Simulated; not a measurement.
# HO+ (singlet): inputs that go wrong

2 inputs are run for HO+ (singlet) as typed; the log has to tell whether the result can be used and what must change.

Method: the settings change from run to run; program: unnamed code, Gaussian basis.

12 further runs of the same task are left out: 4 that didn't finish, 8 set aside as unsound or not needed. Runs told in other sessions of the task aren't counted.

## Step 1: What is computed

The geometry is a PBE0/def2-TZVP stationary point (not a proven minimum) of the parent state, kept for this charge and spin.

2 atoms, charge 1, spin multiplicity 1.

Atoms are counted from 1 here; the program's logs count them from 0.

Bond lengths: O1–H2 0.973 Å.

## Step 2: Attempt 1

Contents of in.yaml:

```yaml
crystal:
  periodic: [false, false, false]
  atoms:
    - {symbol: O, position_ang: [0.000000, 0.000000, 0.000000]}
    - {symbol: H, position_ang: [0.000000, 0.000000, 0.973108]}
basis:
  gaussian: {orbitals: def2-TZVPP}
total_charge: 1
correlation: {method: fci, electrons: all}
accuracy: high
output: {forces: true}
```

Launch:

```console
$ dft run in.yaml --threads 1 --pin off --events-out ev --progress --plain --max-ram 2393MiB
```

What it wrote:

```text
Functional definition: HF
  name "HF"
  cite "Fock, Z. Phys. 61, 126 (1930) doi:10.1007/BF01340294"
  parent pbe
  exchange = exact_x
  correlation = 0
597 factors; integrals over basis functions are off by at most 3.9e-9 eV
mean field evaluation 1: about -2036.6873 eV, gradient 2.0e1 eV
mean field evaluation 2: about -2036.6886 eV, gradient 2.0e1 eV
mean field evaluation 4: about -2037.2754 eV, gradient 6.8e-1 eV
mean field evaluation 8: about -2037.2765 eV, gradient 1.3e-4 eV
mean field evaluation 16: about -2037.2765 eV, gradient 1.7e-2 eV
mean field -2037.27654338 eV, -74.8685320535 hartree, gradient 5.0e-9 eV, S^2 0.000000; 2 other end points of the search recorded, 0 dependent functions left out; unrestricted orbitals would lower it
mean field evaluation 32: about -2039.9203 eV, gradient 3.9e-2 eV
unrestricted determinant -2039.92030321 eV, -74.9656884354 hartree, S^2 1.0079
reference -2037.27654338 eV, -74.8685320535 hartree; 4, 4 occupied and 41, 41 virtual orbitals, 597 factors
Error: with vectors over 5550038257 determinants and the model space of their search the run needs 523.97 GiB of the host's memory, and 2.33 GiB are given
refused for memory
```

Wall time 0.39 s (1 thread of AMD EPYC 7B13, shared host).

**Diagnosis.** The run was refused for memory. The method is too large for the memory allowed. To mend it, freeze cores, shrink the basis or take a lower level.

## Step 3: Attempt 2

Contents of in.yaml:

```yaml
crystal:
  periodic: [false, false, false]
  atoms:
    - {symbol: O, position_ang: [0.000000, 0.000000, 0.000000]}
    - {symbol: H, position_ang: [0.000000, 0.000000, 0.973108]}
basis:
  gaussian: {orbitals: aug-cc-pVTZ}
total_charge: 1
magnetization: {spin_polarized: false}
correlation: {method: ccsdtq, electrons: all}
accuracy: high
```

The command is unchanged.

What it wrote:

```text
Functional definition: HF
  name "HF"
  cite "Fock, Z. Phys. 61, 126 (1930) doi:10.1007/BF01340294"
  parent pbe
  exchange = exact_x
  correlation = 0
899 factors; integrals over basis functions are off by at most 3.0e-9 eV
mean field evaluation 1: about -2036.5785 eV, gradient 2.1e1 eV
mean field evaluation 2: about -2036.5781 eV, gradient 2.1e1 eV
mean field evaluation 4: about -2037.1915 eV, gradient 6.9e-1 eV
mean field evaluation 8: about -2037.1928 eV, gradient 1.5e-4 eV
mean field evaluation 16: about -2037.1915 eV, gradient 7.0e-1 eV
mean field evaluation 32: about -2037.1922 eV, gradient 5.0e-1 eV
mean field -2037.19276704 eV, -74.8654533299 hartree, gradient 2.3e-8 eV, S^2 0.000000; 2 other end points of the search recorded, 0 dependent functions left out; unrestricted orbitals would lower it
mean field evaluation 64: about -2037.1928 eV, gradient 9.9e-3 eV
unrestricted determinant -2039.83692172 eV, -74.9626242221 hartree, S^2 1.0083
reference -2037.19276704 eV, -74.8654533299 hartree; 4, 4 occupied and 65, 65 virtual orbitals, 899 factors
Error: with its amplitudes the run needs 4.05 GiB of memory by its plan, which may be too low or too high, and 2.33 GiB are given
refused for memory
```

It took 1.1 s on 1 thread of AMD EPYC 7B13, shared host.

Diagnosis: The run was refused for memory. The method is too large for the memory allowed. To mend it, freeze cores, shrink the basis or take a lower level.

## Step 4: How the runs ended

```
attempt                      level          ended                                           cause    time
      1             FCI/def2-TZVPP  out of memory  the method is too large for the memory allowed  0.39 s
      2  CCSDTQ on RHF/aug-cc-pVTZ  out of memory  the method is too large for the memory allowed   1.1 s
```

2 out of memory.
